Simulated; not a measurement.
1T (CdI2-type) ZrS2, treated with HSE06 (PAW).

Numerical settings: plane-wave cutoff 460 eV, 9×9×6 k mesh (along the axes of the cell as run), Fermi–Dirac smearing 0.01 eV, scalar-relativistic PAW data made under PBE.

Cell (measured lattice):

```
ZrS2
1.0
    3.66200     0.00000     0.00000
   -1.83100     3.17139     0.00000
    0.00000     0.00000     5.81300
Zr S
1 2
Direct
  0.00000   0.00000   0.00000
  0.33333   0.66667   0.24693
  0.66667   0.33333   0.75307
```

### Question
What does this level give for the band gap and smallest direct gap on the k points sampled?

### Answer

band gap: 1.64 eV
smallest direct gap on the k points sampled: 2.36 eV

Measured, for comparison: band gap 1.7 eV (temperature not stated, not corrected to a static lattice, fundamental, indirect, our sources range from 1.68 to 1.78; as tabulated in Rybak et al. (2022), arXiv:2210.12074).

Note: cell and atoms aren't relaxed at this level (largest force component 0.05 eV/Å, pressure 1.2 GPa).

Spin–orbit coupling is not included.

The program is a first-principles code.
